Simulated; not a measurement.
**SiH₅ (doublet): correlated methods under varied settings at distance H1–H2 along a hydrogen transfer = 0.935 Å**

Aim: run SiH₅ (doublet) at one geometry under a spread of methods and options, and see what each costs and gives.

The runs use an electronic-structure code, Gaussian basis; the settings change from run to run.

9 further runs of the same task are left out: 2 for a mislabelled method, 6 that didn't finish, 1 set aside as unsound or not needed.

## Step 1: The geometry

The geometry derives from fragments relaxed apart (PBE0/def2-TZVP) and kept rigid, so it is no stationary point. A hydrogen atom is moved between rigid fragments.

6 atoms, charge 0, spin multiplicity 2.

Atoms are counted from 1 here; the program's logs count them from 0.

Bond lengths: H2–Si3 1.583 Å, Si3–H4 1.486 Å, Si3–H5 1.486 Å, Si3–H6 1.486 Å. Angles: H2–Si3–H4 107.6°, H2–Si3–H5 107.6°, H2–Si3–H6 107.6°, H4–Si3–H5 111.3°, H4–Si3–H6 111.3°, H5–Si3–H6 111.3°.

## Step 2: BCCD on ROHF/STO-3G

in.yaml reads:

```yaml
crystal:
  periodic: [false, false, false]
  atoms:
    - {symbol: H, position_ang: [-2.434290, 0.000000, -0.000002]}
    - {symbol: H, position_ang: [-1.499290, 0.000000, -0.000001]}
    - {symbol: Si, position_ang: [0.083710, 0.000000, 0.000000]}
    - {symbol: H, position_ang: [0.533684, -1.416253, 0.000001]}
    - {symbol: H, position_ang: [0.533685, 0.708126, -1.226511]}
    - {symbol: H, position_ang: [0.533683, 0.708127, 1.226511]}
basis:
  gaussian: {orbitals: STO-3G}
magnetization: {spin_polarized: false, initial_magnetization: 1}
correlation: {method: bccd, electrons: outside_noble_gas}
scf: {omitted_lower_state_checks: [cluster_reference]}
```

The run is started by

```console
> dft run in.yaml --threads 1 --pin off --events-out ev --progress --plain --max-ram 2393MiB
```

The program printed:

```text
Functional definition: HF
  name "HF"
  cite "Fock, Z. Phys. 61, 126 (1930) doi:10.1007/BF01340294"
  parent pbe
  exchange = exact_x
  correlation = 0
these checks for a lower state are left out or cut short: cluster_reference
154 factors; integrals over basis functions are off by at most 3.0e-5 eV
mean field evaluation 1: about -7845.7406 eV, gradient 7.0e0 eV
mean field evaluation 2: about -7845.7618 eV, gradient 6.9e0 eV
mean field evaluation 4: about -7846.1578 eV, gradient 5.5e-1 eV
mean field evaluation 8: about -7846.1659 eV, gradient 3.0e-3 eV
mean field -7846.16587486 eV, -288.3412775789 hartree, gradient 2.4e-6 eV, S^2 0.750000; 0 other end points of the search recorded, 0 dependent functions left out
5 core orbitals not correlated: weight in the atoms' cores, before any rotation towards them, 1.000 or more for the frozen orbitals, at most 0.000 for the correlated occupied ones
reference -7846.16587486 eV, -288.3412775789 hartree; 5, 4 occupied and 4, 5 virtual orbitals, 154 factors
second order -1.38311867 eV of doubles, -0.11365321 eV of singles
cycle   1  -2.01622700 eV  change   -5.1e-1 eV  update   6.1e-2
cycle   2  -2.27675095 eV  change   -2.6e-1 eV  update   2.3e-2
cycle   3  -2.28275659 eV  change   -6.0e-3 eV  update   4.2e-3
cycle   4  -2.28778989 eV  change   -5.0e-3 eV  update   1.6e-3
cycle   5  -2.28678807 eV  change    1.0e-3 eV  update   3.8e-4
cycle   6  -2.28684844 eV  change   -6.0e-5 eV  update   1.4e-4
cycle   7  -2.28690955 eV  change   -6.1e-5 eV  update   3.4e-5
cycle   8  -2.28687321 eV  change    3.6e-5 eV  update   9.0e-6
cycle   9  -2.28687263 eV  change    5.8e-7 eV  update   3.2e-6
Total energy: -7848.45274749 eV, -288.4253185980 hartree
Checks for a lower state left out: cluster_reference
```

Wall time 0.21 s (1 thread of Intel Xeon Platinum 8488C, shared host).

From the report: correlation -2.2869 eV; largest double amplitude 0.09.

## Step 3: CCSDT(Q)/B on ROHF/6-31G

in.yaml, as its differences from that of step 2:

```diff
@@ -10,5 +10,4 @@
 basis:
-  gaussian: {orbitals: STO-3G}
+  gaussian: {orbitals: 6-31G}
 magnetization: {spin_polarized: false, initial_magnetization: 1}
-correlation: {method: bccd, electrons: outside_noble_gas}
-scf: {omitted_lower_state_checks: [cluster_reference]}
+correlation: {method: ccsdt_q_b, electrons: outside_noble_gas}
```

Launched as before.

The program printed, shortened:

```text
Functional definition: HF
  name "HF"
  cite "Fock, Z. Phys. 61, 126 (1930) doi:10.1007/BF01340294"
  parent pbe
[...]
506 factors; integrals over basis functions are off by at most 7.9e-8 eV
[...]
mean field -7935.96591683 eV, -291.6413682527 hartree, gradient 9.5e-6 eV, S^2 0.750000; 0 other end points of the search recorded, 0 dependent functions left out
5 core orbitals not correlated: weight in the atoms' cores, before any rotation towards them, 1.000 or more for the frozen orbitals, at most 0.000 for the correlated occupied ones
reference -7935.96591683 eV, -291.6413682527 hartree; 5, 4 occupied and 13, 14 virtual orbitals, 506 factors
second order -1.86768341 eV of doubles, -0.09575258 eV of singles
cycle   1  -2.45356432 eV  change   -4.9e-1 eV  update   5.9e-2
[...]
cycle  14  -2.74130319 eV  change    3.4e-7 eV  update   1.7e-7
perturbative correction -0.00102376 eV, -0.0000376226 hartree
Total energy: -7938.70824379 eV, -291.7421469094 hartree
```

Wall time 2.3 s (1 thread of Intel Xeon Platinum 8488C, shared host).

From the report: correlation -2.7423 eV; T1 0.022; largest double amplitude 0.05.

## Step 4: CASCI(1,8)/6-31G

in.yaml, as its differences from that of step 3:

```diff
@@ -12,2 +12,4 @@
 magnetization: {spin_polarized: false, initial_magnetization: 1}
-correlation: {method: ccsdt_q_b, electrons: outside_noble_gas}
+correlation: {active_space: {window: {electrons: 1, orbitals: 8}, fixed_orbitals: true}}
+accuracy: high
+output: {forces: true}
```

The command is unchanged.

The program printed, shortened:

```text
Functional definition: HF
  name "HF"
  cite "Fock, Z. Phys. 61, 126 (1930) doi:10.1007/BF01340294"
  parent pbe
[...]
541 factors; integrals over basis functions are off by at most 3.2e-9 eV
[...]
mean field -7935.96591686 eV, -291.6413682536 hartree, gradient 2.4e-8 eV, S^2 0.750000; 0 other end points of the search recorded, 0 dependent functions left out
reference -7935.96591686 eV, -291.6413682536 hartree; 10, 9 occupied and 13, 14 virtual orbitals, 541 factors
state -7935.96591686 eV, -291.6413682536 hartree
[...]
Total energy: -7935.96591686 eV, -291.6413682536 hartree
Atom 0 at    -2.434290     0.000000    -0.000002 Å, force    -0.901547     0.000000    -0.000001 eV/Å
Atom 1 at    -1.499290     0.000000    -0.000001 Å, force    -0.588274    -0.000000    -0.000000 eV/Å
Atom 2 at     0.083710     0.000000     0.000000 Å, force     1.104044    -0.000001     0.000001 eV/Å
Atom 3 at     0.533684    -1.416253     0.000001 Å, force     0.128592    -0.093393     0.000000 eV/Å
Atom 4 at     0.533685     0.708126    -1.226511 Å, force     0.128593     0.046697    -0.080882 eV/Å
Atom 5 at     0.533683     0.708127     1.226511 Å, force     0.128592     0.046697     0.080882 eV/Å
Dipole moment:     0.088566     0.000000     0.000000 e Å
```

Run time: 0.39 s. Hardware: 1 thread of Intel Xeon Platinum 8488C, shared host.

From the report: 6 determinants; active occupations 1.00, 0.00, 0.00, 0.00, 0.00, 0.00, 0.00, 0.00. With so small a space the active step adds no correlation: the energy is the mean field's.

## Step 5: CASSCF(5,7)/STO-3G

in.yaml, as its differences from that of step 4:

```diff
@@ -10,6 +10,5 @@
 basis:
-  gaussian: {orbitals: 6-31G}
+  gaussian: {orbitals: STO-3G}
 magnetization: {spin_polarized: false, initial_magnetization: 1}
-correlation: {active_space: {window: {electrons: 1, orbitals: 8}, fixed_orbitals: true}}
+correlation: {active_space: {window: {electrons: 5, orbitals: 7}, states: [{multiplicity: 2, weights: [1, 0.5]}, {multiplicity: 4, weights: [1]}]}}
 accuracy: high
-output: {forces: true}
```

Same command.

The program printed, shortened:

```text
Functional definition: HF
  name "HF"
  cite "Fock, Z. Phys. 61, 126 (1930) doi:10.1007/BF01340294"
  parent pbe
[...]
223 factors; integrals over basis functions are off by at most 3.0e-8 eV
[...]
mean field -7846.16598823 eV, -288.3412817452 hartree, gradient 1.9e-8 eV, S^2 0.750000; 0 other end points of the search recorded, 0 dependent functions left out
reference -7846.16598823 eV, -288.3412817452 hartree; 10, 9 occupied and 4, 5 virtual orbitals, 223 factors
state -7847.41066288 eV, -288.3870226949 hartree
state -7838.16156514 eV, -288.0471246221 hartree
state -7834.83343302 eV, -287.9248180225 hartree
[...]
Total energy: -7840.52995139 eV, -288.1341612114 hartree
```

Wall time 12 s (1 thread of Intel Xeon Platinum 8488C, shared host).

From the report: 735 determinants; active occupations (of the averaged states) 1.88, 1.50, 1.14, 0.42, 0.06, 0.00, 0.00.

## Step 6: The runs in one table

Where basis and cores are those of an earlier FCI/6-31G run (-7938.7086 eV), and the state is the same kind, the miss against it is given.

```
                                      level         correlated  functions  energy (eV)  from FCI (meV)    time
                        BCCD on ROHF/STO-3G  outside noble gas         14   -7848.4527                  0.21 s
                   CCSDT(Q)/B on ROHF/6-31G  outside noble gas         23   -7938.7082             0.3   2.3 s
                           CASCI(1,8)/6-31G                            23   -7935.9659          2742.6  0.39 s
CASSCF(5,7)/STO-3G (mean of several states)                            14   -7840.5300                    12 s
```

## Step 7: Results

| quantity | value |
| --- | --- |
| runs | 4 |
| quickest | BCCD on ROHF/STO-3G, 0.21 s |
| slowest | CASSCF(5,7)/STO-3G (mean of several states), 12 s |

Total energies in different bases, with other cores or another treatment of relativity can't be set against each other. CASSCF(5,7)/STO-3G (mean of several states) took 55 times as long as BCCD on ROHF/STO-3G; the jobs differ in more than the method. Hartree-Fock, CASSCF and CASCI lack dynamic correlation by design.
